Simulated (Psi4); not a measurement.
**revPBE/aug-cc-pVDZ run of CH2ClF (chlorofluoromethane)**

What is the vertical electron affinity of CH2ClF (chlorofluoromethane) at revPBE/aug-cc-pVDZ? 

The calculation is run with Psi4 1.11.

1 further run of the same task is left out (set aside as unsound or not needed).

**The experiment to reproduce.**

NIST CCCBDB quotes, for the gas: dipole moment 1.82 D.

How close the calculation comes is told below.

### Step 1. The system as given

CH2ClF has 5 atoms, charge 0, and is taken as a singlet. As SMILES, `FCCl`. The shape is that of a PBE0-D4/def2-TZVP optimisation.

Bond lengths: F1–C2 1.355 Å, C2–Cl3 1.766 Å, C2–H4 1.089 Å, C2–H5 1.089 Å. Angles: F1–C2–Cl3 110.5°, F1–C2–H4 109.3°, F1–C2–H5 109.3°, Cl3–C2–H4 107.8°, Cl3–C2–H5 107.8°, H4–C2–H5 112.3°.

### Step 2. Energy and forces at revPBE/aug-cc-pVDZ

The input, job.in:

```
memory 2200 MB

molecule molecule1 {
  F     -1.83388472     1.05922929     1.44847507
  C      0.15790551     0.16879034     0.10973640
  Cl    -0.79929746    -2.32982444    -1.88606006
  H      1.57249780    -0.57183113     1.40894200
  H      0.90275996     1.67367374    -1.08107452
  units bohr
  symmetry c1
  no_reorient
  no_com
}

set puream true
set e_convergence 1e-09
set d_convergence 1e-08
set scf_type pk
set dft_radial_points 99
set dft_spherical_points 590

E = gradient('revpbe/aug-cc-pVDZ')
```

Started as:

```bash
$ psi4 -i job.in -o job.out -n 1
```

job.out:

```text
[...]
  Running in c1 symmetry.
[...]
  Nuclear repulsion =  101.669889247299864
[...]
  Multiplicity = 1
[...]
  Nalpha       = 17
  Nbeta        = 17
[...]
    Number of basis functions: 91
[...]
   @RKS iter   1:  -599.09993417303474   -8.89654e-02   5.66364e-03 ADIIS/DIIS
[...]
   @RKS iter  11:  -599.23897587651140   -1.70530e-11   8.91998e-09 DIIS
[...]
    Orbital Energies [Eh]
    ---------------------
    Doubly Occupied:
       1A   -100.703254     2A    -24.318201     3A    -10.047785
       4A     -9.191203     5A     -7.010173     6A     -6.999010
       7A     -6.998199     8A     -1.145559     9A     -0.798210
      10A     -0.627345    11A     -0.484809    12A     -0.477887
      13A     -0.446986    14A     -0.337009    15A     -0.336718
      16A     -0.289239    17A     -0.271516
[...]
  @RKS Final Energy:  -599.23897587651140
   => Energetics <=
    Nuclear Repulsion Energy =            101.6698892472998637
    One-Electron Energy =               -1028.9067739692036412
    Two-Electron Energy =                 372.7229615971917838
    DFT Exchange-Correlation Energy =     -44.7250527517993817
    Empirical Dispersion Energy =           0.0000000000000000
    VV10 Nonlocal Energy =                  0.0000000000000000
    Total Energy =                       -599.2389758765114038
[...]
 Multipole Moments:
 ------------------------------------------------------------------------------------
     Multipole            Electronic (a.u.)      Nuclear  (a.u.)        Total (a.u.)
 ------------------------------------------------------------------------------------
 L = 1.  Multiply by 2.5417464519 to convert [e a0] to [Debye]
 Dipole X            :         27.2903838          -26.6703285            0.6200553
 Dipole Y            :         28.2242354          -27.9593672            0.2648682
 Dipole Z            :         18.1125405          -18.0404595            0.0720809
 Magnitude           :                                                    0.6780999
[...]
  -Total Gradient:
     Atom            X                  Y                   Z
    ------   -----------------  -----------------  -----------------
       1        0.020264182408    -0.009808663741    -0.014295559984
       2       -0.013259579149     0.000844052288     0.004325500856
       3        0.004420040997     0.013052865935     0.010582418241
       4       -0.007447142744     0.003799774539    -0.006786595966
       5       -0.003962032302    -0.007886336368     0.006171602349
[...]
```

Run time: 17 s. Hardware: 1 thread of Intel Xeon 6975P-C (Granite Rapids), shared host; peak memory 1.2 GiB.

### Step 3. The doublet anion, same level

The input, ch2clf.xyz:

```xyz
5
CH2ClF
F     -0.970450     0.560520     0.766500
C      0.083560     0.089320     0.058070
Cl    -0.422970    -1.232890    -0.998060
H      0.832130    -0.302600     0.745580
H      0.477720     0.885670    -0.572080
```

The input, ch2clf_ase.py:

```python
import numpy as np
from ase.calculators.psi4 import Psi4
from ase.io import read

atoms = read('ch2clf.xyz')
calc = Psi4(atoms=atoms, method='revpbe', basis='aug-cc-pVDZ', memory='2200MB', num_threads=1, charge=-1, multiplicity=2, label='ch2clf', reference='uks')
calc.psi4.set_options({'puream': True, 'e_convergence': 1e-09, 'd_convergence': 1e-08, 'scf_type': 'pk', 'dft_radial_points': 99, 'dft_spherical_points': 590, 'maxiter': 100})
atoms.calc = calc

forces = atoms.get_forces()
print(f'energy: {atoms.get_potential_energy():.6f} eV')
print('forces / eV A^-1')
print(np.round(forces, 5))
```

Started as:

```bash
$ python ch2clf_ase.py
```

ch2clf.dat:

```text
[...]
  Running in c1 symmetry.
[...]
  Nuclear repulsion =  101.669889195457586
[...]
  Multiplicity = 2
[...]
  Nalpha       = 18
  Nbeta        = 17
[...]
    Number of basis functions: 91
[...]
   @UKS iter   1:  -598.80113206452245    2.09837e-01   8.37133e-03 ADIIS/DIIS
[...]
   @UKS iter  14:  -599.22041452015401   -3.29692e-12   4.26829e-09 DIIS
[...]
   @S^2 Observed:                7.500444548E-01
[...]
    Orbital Energies [Eh]
    ---------------------
    Alpha Occupied:
       1A   -100.570981     2A    -24.181741     3A     -9.900101
       4A     -9.058837     5A     -6.877346     6A     -6.866900
       7A     -6.866099     8A     -1.008611     9A     -0.663443
      10A     -0.486891    11A     -0.345350    12A     -0.335329
      13A     -0.311644    14A     -0.200584    15A     -0.199606
      16A     -0.158557    17A     -0.137561    18A      0.067477
    Alpha Virtual:
      19A      0.084703    20A      0.099004    21A      0.123516
      22A      0.137572    23A      0.175661    24A      0.180842
      25A      0.187945    26A      0.192686    27A      0.203712
[...]
  @UKS Final Energy:  -599.22041452015401
   => Energetics <=
    Nuclear Repulsion Energy =            101.6698891954575856
    One-Electron Energy =               -1033.5067785709020427
    Two-Electron Energy =                 377.4341761821692671
    DFT Exchange-Correlation Energy =     -44.8177013268788116
    Empirical Dispersion Energy =           0.0000000000000000
    VV10 Nonlocal Energy =                  0.0000000000000000
    Total Energy =                       -599.2204145201540086
[...]
 Multipole Moments:
 ------------------------------------------------------------------------------------
     Multipole            Electronic (a.u.)      Nuclear  (a.u.)        Total (a.u.)
 ------------------------------------------------------------------------------------
 L = 1.  Multiply by 2.5417464519 to convert [e a0] to [Debye]
 Dipole X            :         -5.2469332            2.5379658           -2.7089675
 Dipole Y            :         -2.9700689            1.1537883           -1.8162806
 Dipole Z            :         -1.2671440            0.3578521           -0.9092918
 Magnitude           :                                                    3.3858812
[...]
  -Total Gradient:
     Atom            X                  Y                   Z
    ------   -----------------  -----------------  -----------------
       1        0.023956240132    -0.009366004169    -0.014889428740
       2       -0.017107231690    -0.004002519339     0.000989779227
       3        0.007765684209     0.018043048731     0.014182694039
       4       -0.009331694772     0.004479095129    -0.007699934903
       5       -0.005266634763    -0.009151458103     0.007414438912
[...]
```

Standard output:

```text
energy: -16305.618013 eV
forces / eV A^-1
[[-1.23188  0.48162  0.76565]
 [ 0.87969  0.20582 -0.0509 ]
 [-0.39933 -0.92781 -0.7293 ]
 [ 0.47986 -0.23032  0.39595]
 [ 0.27082  0.47059 -0.38127]]
```

It took 23 s on 1 thread of Intel Xeon 6975P-C (Granite Rapids), shared host; peak memory 1.2 GiB.

### Step 4. Outcome

Level: revPBE/aug-cc-pVDZ.

```
                                         quantity          value
                     singlet CH2ClF: total energy  -599.23898 Eh
                    singlet CH2ClF: dipole moment         1.72 D
                      singlet CH2ClF: HOMO energy       -7.39 eV
                      singlet CH2ClF: LUMO energy       -0.80 eV
                    singlet CH2ClF: HOMO–LUMO gap        6.59 eV
         singlet CH2ClF: largest force on an atom     1.371 eV/Å
                      doublet anion: total energy  -599.22041 Eh
doublet anion: HOMO energy (highest over α and β)        1.84 eV
 doublet anion: LUMO energy (lowest over α and β)        2.30 eV
                              doublet anion: ⟨S²⟩          0.750
          doublet anion: largest force on an atom     1.528 eV/Å
vertical electron affinity (to the doublet anion)      -0.505 eV
```

In words: The anion lies 0.51 eV (11.6 kcal/mol) above the neutral: the electron isn't bound at this level, and such a value depends on the basis. The largest force (singlet CH2ClF) is 1.37 eV/Å: the shape isn't a stationary point for this species at this level. At revPBE/aug-cc-pVDZ: The measured dipole moment is 1.82 D (NIST CCCBDB); the computed value is 0.10 D (5 %) too low. The HOMO (doublet anion) lies at positive energy, 1.84 eV, as semi-local functionals often give for anions; only total energies tell whether the electron is bound.
